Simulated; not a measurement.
**BNH3 (doublet): one geometry, many settings at distance B1–N2 = 2.244 Å**

Aim: run BNH3 (doublet) at one geometry under a spread of methods and options, and see what each costs and gives.

Computed with an electronic-structure code, Gaussian basis. Level: the settings change from run to run.

23 further runs of the same task are left out: 2 for a mislabelled method, 11 that didn't finish, 10 set aside as unsound or not needed.

## Step 1: The geometry

The geometry derives from a PBE0/def2-TZVP stationary point (not a proven minimum). One bond is set to the value named and the two fragments are kept rigid.

5 atoms, charge 0, spin multiplicity 2.

Atoms are counted from 1 here; the program's logs count them from 0.

Bond lengths: B1–H3 1.195 Å, N2–H4 1.011 Å, N2–H5 1.007 Å. Angles: H4–N2–H5 113.1°.

## Step 2: CASSCF(3,6)/cc-pVDZ

in.yaml reads:

```yaml
crystal:
  periodic: [false, false, false]
  atoms:
    - {symbol: B, position_ang: [0.000000, -0.269857, 1.279075]}
    - {symbol: N, position_ang: [0.000000, 0.133851, -0.928311]}
    - {symbol: H, position_ang: [0.000000, 0.567765, 2.131794]}
    - {symbol: H, position_ang: [0.000000, 1.062170, -1.328523]}
    - {symbol: H, position_ang: [0.000000, -0.595539, -1.622269]}
basis:
  gaussian: {orbitals: cc-pVDZ}
magnetization: {spin_polarized: false, initial_magnetization: 1}
correlation: {active_space: {window: {electrons: 3, orbitals: 6}}}
```

Run with:

```
$ dft run in.yaml --threads 1 --pin off --events-out ev --progress --plain --max-ram 2393MiB
```

The program printed:

```text
Functional definition: HF
  name "HF"
  cite "Fock, Z. Phys. 61, 126 (1930) doi:10.1007/BF01340294"
  parent pbe
  exchange = exact_x
  correlation = 0
401 factors; integrals over basis functions are off by at most 1.3e-3 eV
mean field evaluation 1: about -2190.3146 eV, gradient 3.7e1 eV
mean field evaluation 2: about -2190.3146 eV, gradient 3.7e1 eV
mean field evaluation 4: about -2194.3389 eV, gradient 1.4e1 eV
mean field evaluation 8: about -2195.3246 eV, gradient 2.4e-1 eV
mean field evaluation 16: about -2195.0073 eV, gradient 5.0e-1 eV
mean field evaluation 32: about -2190.3138 eV, gradient 3.7e1 eV
mean field -2195.32516306 eV, -80.6767116975 hartree, gradient 1.8e-6 eV, S^2 0.750000; 3 other end points of the search recorded, 0 dependent functions left out
reference -2195.32516306 eV, -80.6767116975 hartree; 8, 7 occupied and 35, 36 virtual orbitals, 401 factors
state -2196.46665363 eV, -80.7186607025 hartree
Total energy: -2196.46665363 eV, -80.7186607025 hartree
```

Run time: 2.1 s. Hardware: 1 thread of Intel Xeon Platinum 8259CL at 2.50GHz, shared host.

From the report: 90 determinants; active occupations 1.90, 1.00, 0.08, 0.01, 0.01, 0.00.

## Step 3: CASSCF(7,4)/cc-pVDZ

Edit in.yaml of step 2 so:

```diff
@@ -11,2 +11,3 @@
 magnetization: {spin_polarized: false, initial_magnetization: 1}
-correlation: {active_space: {window: {electrons: 3, orbitals: 6}}}
+correlation: {active_space: {window: {electrons: 7, orbitals: 4}, states: [{multiplicity: 2, weights: [0.5, 0.5]}], root: 0}}
+output: {forces: true}
```

Launched as before.

The program printed, shortened:

```text
Functional definition: HF
  name "HF"
  cite "Fock, Z. Phys. 61, 126 (1930) doi:10.1007/BF01340294"
  parent pbe
[...]
801 factors; integrals over basis functions are off by at most 2.6e-7 eV
[...]
mean field -2195.32518419 eV, -80.6767124740 hartree, gradient 1.8e-6 eV, S^2 0.750000; 3 other end points of the search recorded, 0 dependent functions left out
reference -2195.32518419 eV, -80.6767124740 hartree; 8, 7 occupied and 35, 36 virtual orbitals, 801 factors
state -2194.78262714 eV, -80.6567738702 hartree
state -2194.10861427 eV, -80.6320043543 hartree
[...]
Total energy: -2194.78262714 eV, -80.6567738702 hartree
Atom 0 at     0.000000    -0.269857     1.279075 Å, force     0.000000    -3.745434     1.950548 eV/Å
Atom 1 at     0.000000     0.133851    -0.928311 Å, force    -0.000000     1.730660    -0.994855 eV/Å
Atom 2 at     0.000000     0.567765     2.131794 Å, force    -0.000000     2.189662    -0.219022 eV/Å
Atom 3 at     0.000000     1.062170    -1.328523 Å, force    -0.000000     0.034057    -0.657826 eV/Å
Atom 4 at     0.000000    -0.595539    -1.622269 Å, force     0.000000    -0.208946    -0.078845 eV/Å
Dipole moment:    -0.000000     0.595637    -0.802974 e Å
```

Run time: 2.1 s. Hardware: 1 thread of Intel Xeon Platinum 8259CL at 2.50GHz, shared host.

From the report: 4 determinants; active occupations (of the averaged states) 2.00, 2.00, 1.50, 1.50.

## Step 4: CCSD(T) on ROHF/cc-pVDZ

Edit in.yaml of step 3 so:

```diff
@@ -11,3 +11,4 @@
 magnetization: {spin_polarized: false, initial_magnetization: 1}
-correlation: {active_space: {window: {electrons: 7, orbitals: 4}, states: [{multiplicity: 2, weights: [0.5, 0.5]}], root: 0}}
-output: {forces: true}
+hamiltonian: {pseudopotentials: {relativity: scalar}}
+correlation: {method: ccsd_t, electrons: outside_noble_gas}
+scf: {lower_state_search: light}
```

Same command.

The program printed, shortened:

```text
Functional definition: HF
  name "HF"
  cite "Fock, Z. Phys. 61, 126 (1930) doi:10.1007/BF01340294"
  parent pbe
[...]
401 factors; integrals over basis functions are off by at most 1.3e-3 eV
[...]
mean field -2196.24055496 eV, -80.7103517295 hartree, gradient 1.9e-6 eV, S^2 0.750000; 4 other end points of the search recorded, 0 dependent functions left out
[...]
determinant -2196.24055496 eV, -80.7103517295 hartree, with singles and doubles -2203.74131369 eV, -80.9859995285 hartree
determinant -2195.93436470 eV, -80.6990994450 hartree, with singles and doubles -2203.02017203 eV, -80.9594980613 hartree
determinant -2193.81590154 eV, -80.6212473598 hartree, with singles and doubles -2201.61791944 eV, -80.9079662292 hartree
determinant -2196.24055496 eV, -80.7103517295 hartree, with singles and doubles -2203.75249255 eV, -80.9864103442 hartree
determinant -2195.93436470 eV, -80.6990994450 hartree, with singles and doubles -2203.02209471 eV, -80.9595687187 hartree
[...]
determinant -2195.51318944 eV, -80.6836215396 hartree, with singles and doubles -2203.04211315 eV, -80.9603043827 hartree
determinant -2195.51318944 eV, -80.6836215396 hartree, with singles and doubles -2203.02027314 eV, -80.9595017770 hartree
unrestricted determinant -2196.77833300 eV, -80.7301147078 hartree, S^2 1.6932
2 core orbitals not correlated: weight in the atoms' cores, before any rotation towards them, 1.000 or more for the frozen orbitals, at most 0.000 for the correlated occupied ones
reference -2196.24055496 eV, -80.7103517295 hartree; 6, 5 occupied and 35, 36 virtual orbitals, 401 factors
second order -6.72437005 eV of doubles, -0.02414549 eV of singles
cycle   1  -7.51193675 eV  change    8.4e-7 eV  update   2.8e-6
perturbative correction -0.33962692 eV, -0.0124810589 hartree
Total energy: -2204.09211863 eV, -80.9988913724 hartree
Relativity: scalar
```

Wall time 9 s (1 thread of Intel Xeon Platinum 8259CL at 2.50GHz, shared host).

From the report: correlation -7.8516 eV; T1 0.054; largest double amplitude 0.07.

## Step 5: CASSCF(3,10)/6-31G

Edit in.yaml of step 4 so:

```diff
@@ -9,6 +9,6 @@
 basis:
-  gaussian: {orbitals: cc-pVDZ}
+  gaussian: {orbitals: 6-31G}
 magnetization: {spin_polarized: false, initial_magnetization: 1}
 hamiltonian: {pseudopotentials: {relativity: scalar}}
-correlation: {method: ccsd_t, electrons: outside_noble_gas}
-scf: {lower_state_search: light}
+correlation: {active_space: {window: {electrons: 3, orbitals: 10}}}
+accuracy: high
```

Same command.

The program printed:

```text
Functional definition: HF
  name "HF"
  cite "Fock, Z. Phys. 61, 126 (1930) doi:10.1007/BF01340294"
  parent pbe
  exchange = exact_x
  correlation = 0
593 factors; integrals over basis functions are off by at most 3.8e-9 eV
mean field evaluation 1: about -2190.5198 eV, gradient 3.7e1 eV
mean field evaluation 2: about -2190.5178 eV, gradient 3.7e1 eV
mean field evaluation 4: about -2194.4189 eV, gradient 1.4e1 eV
mean field evaluation 8: about -2195.3851 eV, gradient 2.2e-1 eV
mean field evaluation 16: about -2189.8828 eV, gradient 3.4e1 eV
mean field evaluation 32: about -2194.0901 eV, gradient 2.5e0 eV
mean field -2195.38501107 eV, -80.6789110715 hartree, gradient 1.7e-8 eV, S^2 0.750000; 4 other end points of the search recorded, 0 dependent functions left out
reference -2195.38501107 eV, -80.6789110715 hartree; 8, 7 occupied and 16, 17 virtual orbitals, 593 factors
state -2196.48482044 eV, -80.7193283202 hartree
Total energy: -2196.48482044 eV, -80.7193283202 hartree
Relativity: scalar
```

Wall time 6 s (1 thread of Intel Xeon Platinum 8259CL at 2.50GHz, shared host).

From the report: 450 determinants; active occupations 1.90, 1.00, 0.08, 0.01, 0.00, 0.00, 0.00, 0.00, 0.00, 0.00.

## Step 6: BCCD on ROHF/cc-pVDZ

Edit in.yaml of step 5 so:

```diff
@@ -9,6 +9,5 @@
 basis:
-  gaussian: {orbitals: 6-31G}
+  gaussian: {orbitals: cc-pVDZ}
 magnetization: {spin_polarized: false, initial_magnetization: 1}
-hamiltonian: {pseudopotentials: {relativity: scalar}}
-correlation: {active_space: {window: {electrons: 3, orbitals: 10}}}
-accuracy: high
+correlation: {method: bccd, electrons: valence, diis_vectors: 12}
+output: {forces: true}
```

Same command.

The program printed, shortened:

```text
Functional definition: HF
  name "HF"
  cite "Fock, Z. Phys. 61, 126 (1930) doi:10.1007/BF01340294"
  parent pbe
[...]
401 factors; integrals over basis functions are off by at most 1.3e-3 eV
[...]
mean field -2195.32516306 eV, -80.6767116975 hartree, gradient 1.8e-6 eV, S^2 0.750000; 4 other end points of the search recorded, 0 dependent functions left out
[...]
determinant -2195.32516306 eV, -80.6767116975 hartree, with singles and doubles -2202.82439467 eV, -80.9523033762 hartree
determinant -2195.00964824 eV, -80.6651167420 hartree, with singles and doubles -2202.09503198 eV, -80.9254997917 hartree
determinant -2192.90151505 eV, -80.5876442759 hartree, with singles and doubles -2200.70208102 eV, -80.8743097879 hartree
determinant -2195.32516306 eV, -80.6767116975 hartree, with singles and doubles -2202.83550082 eV, -80.9527115197 hartree
[...]
reference -2195.32516306 eV, -80.6767116975 hartree; 6, 5 occupied and 35, 36 virtual orbitals, 401 factors
second order -6.72287780 eV of doubles, -0.02409636 eV of singles
cycle   1  -7.37936465 eV  change    1.3e-1 eV  update   4.8e-2
[...]
cycle  19  -7.42645757 eV  change    1.3e-6 eV  update   8.0e-7
WARN: the results are in doubt because among natural orbitals full CI differs from the method by -0.224 eV
[...]
Total energy: -2202.75162062 eV, -80.9496289793 hartree
Atom 0 at     0.000000    -0.269857     1.279075 Å, force     0.000000     0.214967    -5.366714 eV/Å
Atom 1 at     0.000000     0.133851    -0.928311 Å, force    -0.000000    -0.465428     4.868697 eV/Å
Atom 2 at     0.000000     0.567765     2.131794 Å, force     0.000000     0.518906     0.001737 eV/Å
Atom 3 at     0.000000     1.062170    -1.328523 Å, force     0.000000     0.409563     0.340024 eV/Å
Atom 4 at     0.000000    -0.595539    -1.622269 Å, force     0.000000    -0.678008     0.156257 eV/Å
Dipole moment:     0.000000     0.084213     0.158419 e Å
In doubt: among natural orbitals full CI differs from the method by -0.224 eV
```

It took 12 s on 1 thread of Intel Xeon Platinum 8259CL at 2.50GHz, shared host.

From the report: correlation -7.4265 eV; largest double amplitude 0.06. The program marks this result as in doubt; its last lines say why.

## Step 7: HF/cc-pVDZ

Edit in.yaml of step 6 so:

```diff
@@ -11,3 +11,4 @@
 magnetization: {spin_polarized: false, initial_magnetization: 1}
-correlation: {method: bccd, electrons: valence, diis_vectors: 12}
-output: {forces: true}
+hamiltonian: {xc: hf}
+scf: {lower_state_search: off}
+output: {orbitals: {seedname: orbitals}}
```

Launched as before.

The program printed:

```text
Functional definition: HF
  name "HF"
  cite "Fock, Z. Phys. 61, 126 (1930) doi:10.1007/BF01340294"
  parent pbe
  exchange = exact_x
  correlation = 0
these checks for a lower state are left out or cut short: stability, starts, cluster_reference, orbital_swaps, neighbouring_geometries, increment
401 factors; integrals over basis functions are off by at most 1.3e-3 eV
mean field evaluation 1: about -2190.3146 eV, gradient 3.7e1 eV
mean field evaluation 2: about -2190.3146 eV, gradient 3.7e1 eV
mean field evaluation 4: about -2194.3389 eV, gradient 1.4e1 eV
mean field evaluation 8: about -2195.3246 eV, gradient 2.4e-1 eV
mean field -2195.32516306 eV, -80.6767116975 hartree, gradient 1.8e-6 eV, S^2 0.750000; 0 other end points of the search recorded, 0 dependent functions left out
reference -2195.32516306 eV, -80.6767116975 hartree; 8, 7 occupied and 35, 36 virtual orbitals, 401 factors
Total energy: -2195.32516306 eV, -80.6767116975 hartree
Checks for a lower state left out: stability, starts, cluster_reference, orbital_swaps, neighbouring_geometries, increment
```

It took 0.21 s on 1 thread of Intel Xeon Platinum 8259CL at 2.50GHz, shared host.

## Step 8: CCSD/cc-pVDZ

Edit in.yaml of step 7 so:

```diff
@@ -10,5 +10,5 @@
   gaussian: {orbitals: cc-pVDZ}
-magnetization: {spin_polarized: false, initial_magnetization: 1}
-hamiltonian: {xc: hf}
+magnetization: {spin_polarized: true, initial_magnetization: 1}
+hamiltonian: {xc: {name: PBE0}}
+correlation: {method: ccsd, electrons: outside_noble_gas}
 scf: {lower_state_search: off}
-output: {orbitals: {seedname: orbitals}}
```

Same command.

The program printed, shortened:

```text
Functional definition: PBE0
  name "PBE0"
  cite "Adamo & Barone, J. Chem. Phys. 110, 6158 (1999) doi:10.1063/1.478522"
  cite "Perdew, Burke & Ernzerhof, Phys. Rev. Lett. 77, 3865 (1996) doi:10.1103/PhysRevLett.77.3865"
  parent pbe
[...]
401 factors; integrals over basis functions are off by at most 1.3e-3 eV
[...]
mean field -2206.58590173 eV, -81.0905362109 hartree, gradient 5.8e-6 eV, S^2 0.816756; 0 other end points of the search recorded, 0 dependent functions left out
2 core orbitals not correlated: weight in the atoms' cores, before any rotation towards them, 1.000 or more for the frozen orbitals, at most 0.000 for the correlated occupied ones
reference -2194.89634214 eV, -80.6609528194 hartree; 6, 5 occupied and 35, 36 virtual orbitals, 401 factors
second order -7.48555341 eV of doubles, -0.28702416 eV of singles
cycle   1  -7.27937487 eV  change    4.7e-1 eV  update   1.8e-1
[...]
cycle  16  -7.82940115 eV  change   -3.1e-6 eV  update   1.0e-5
Total energy: -2202.72574329 eV, -80.9486780049 hartree
Checks for a lower state left out: stability, starts, cluster_reference, orbital_swaps, neighbouring_geometries, increment
```

Run time: 1.4 s. Hardware: 1 thread of Intel Xeon Platinum 8259CL at 2.50GHz, shared host.

From the report: ⟨S²⟩ of the determinant 0.817 (pure doublet: 0.75); correlation -7.8294 eV; T1 0.015; largest double amplitude 0.06. The orbitals are Kohn-Sham ones, so correlation energy and T1 don't compare with those on Hartree-Fock orbitals.

## Step 9: CCSD(T) on UHF/cc-pVDZ

Edit in.yaml of step 8 so:

```diff
@@ -11,4 +11,3 @@
 magnetization: {spin_polarized: true, initial_magnetization: 1}
-hamiltonian: {xc: {name: PBE0}}
-correlation: {method: ccsd, electrons: outside_noble_gas}
+correlation: {method: ccsd_t, electrons: outside_noble_gas}
 scf: {lower_state_search: off}
```

Same command.

The program printed, shortened:

```text
Functional definition: HF
  name "HF"
  cite "Fock, Z. Phys. 61, 126 (1930) doi:10.1007/BF01340294"
  parent pbe
[...]
401 factors; integrals over basis functions are off by at most 1.3e-3 eV
[...]
mean field -2195.41233439 eV, -80.6799151850 hartree, gradient 2.7e-6 eV, S^2 0.852622; 0 other end points of the search recorded, 0 dependent functions left out
2 core orbitals not correlated: weight in the atoms' cores, before any rotation towards them, 1.000 or more for the frozen orbitals, at most 0.000 for the correlated occupied ones
reference -2195.41233439 eV, -80.6799151850 hartree; 6, 5 occupied and 35, 36 virtual orbitals, 401 factors
second order -6.42307562 eV of doubles, -0.00000000 eV of singles
cycle   1  -6.85284161 eV  change   -4.3e-1 eV  update   1.1e-1
[...]
cycle  18  -7.43609634 eV  change   -4.7e-6 eV  update   4.3e-6
perturbative correction -0.31023058 eV, -0.0114007636 hartree
Total energy: -2203.15866131 eV, -80.9645874487 hartree
Checks for a lower state left out: stability, starts, cluster_reference, orbital_swaps, neighbouring_geometries, increment
```

Wall time 1.3 s (1 thread of Intel Xeon Platinum 8259CL at 2.50GHz, shared host).

From the report: ⟨S²⟩ of the determinant 0.853 (pure doublet: 0.75); correlation -7.7463 eV; T1 0.065; largest double amplitude 0.07.

## Step 10: NEVPT2(3,6)/cc-pVDZ

Edit in.yaml of step 9 so:

```diff
@@ -10,4 +10,4 @@
   gaussian: {orbitals: cc-pVDZ}
-magnetization: {spin_polarized: true, initial_magnetization: 1}
-correlation: {method: ccsd_t, electrons: outside_noble_gas}
-scf: {lower_state_search: off}
+magnetization: {spin_polarized: false, initial_magnetization: 1}
+correlation: {method: sc_nevpt2, electrons: outside_noble_gas, active_space: {window: {electrons: 3, orbitals: 6}, states: [{multiplicity: 2, weights: [1, 1, 1]}]}}
+accuracy: high
```

The command is unchanged.

The program printed, shortened:

```text
Functional definition: HF
  name "HF"
  cite "Fock, Z. Phys. 61, 126 (1930) doi:10.1007/BF01340294"
  parent pbe
[...]
919 factors; integrals over basis functions are off by at most 3.1e-9 eV
[...]
mean field -2195.32518424 eV, -80.6767124761 hartree, gradient 1.7e-8 eV, S^2 0.750000; 3 other end points of the search recorded, 0 dependent functions left out
reference -2195.32518424 eV, -80.6767124761 hartree; 8, 7 occupied and 35, 36 virtual orbitals, 919 factors
state -2195.99943478 eV, -80.7014907263 hartree
state -2195.66533499 eV, -80.6892127855 hartree
state -2193.97451890 eV, -80.6270764403 hartree
state -2195.99943478 eV, -80.7014907263 hartree; corrected -2201.57011916 eV, -80.9062096014 hartree
state -2195.66533499 eV, -80.6892127855 hartree; corrected -2201.13271133 eV, -80.8901351601 hartree
state -2193.97451890 eV, -80.6270764403 hartree; corrected -2199.66066239 eV, -80.8360383594 hartree
Total energy: -2200.78783096 eV, -80.8774610403 hartree
```

Run time: 6.5 s. Hardware: 1 thread of Intel Xeon Platinum 8259CL at 2.50GHz, shared host.

From the report: 90 determinants; active occupations (of the averaged states) 1.33, 1.09, 0.37, 0.21, 0.01, 0.00.

## Step 11: All runs side by side

 † marks a result that the program doubts.

| level | correlated | functions | energy (eV) | time |
| --- | --- | --- | --- | --- |
| CASSCF(3,6)/cc-pVDZ |  | 43 | -2196.4667 | 2.1 s |
| CASSCF(7,4)/cc-pVDZ (lowest root of an average) |  | 43 | -2194.7826 | 2.1 s |
| CCSD(T) on ROHF/cc-pVDZ (relativity set) | outside noble gas | 43 | -2204.0921 | 9 s |
| CASSCF(3,10)/6-31G (relativity set) |  | 24 | -2196.4848 | 6 s |
| BCCD on ROHF/cc-pVDZ † | valence | 43 | -2202.7516 | 12 s |
| HF/cc-pVDZ |  | 43 | -2195.3252 | 0.21 s |
| CCSD/cc-pVDZ (on PBE0 orbitals) | outside noble gas | 43 | -2202.7257 | 1.4 s |
| CCSD(T) on UHF/cc-pVDZ | outside noble gas | 43 | -2203.1587 | 1.3 s |
| NEVPT2(3,6)/cc-pVDZ (mean of several states) | outside noble gas | 43 | -2200.7878 | 6.5 s |

## Step 12: Outcome

| quantity | value |
| --- | --- |
| runs | 9 |
| quickest | HF/cc-pVDZ, 0.21 s |
| slowest | BCCD on ROHF/cc-pVDZ †, 12 s |

**Reading.** Total energies in different bases, with other cores or another treatment of relativity can't be set against each other. BCCD on ROHF/cc-pVDZ † took 57 times as long as HF/cc-pVDZ; the jobs differ in more than the method.
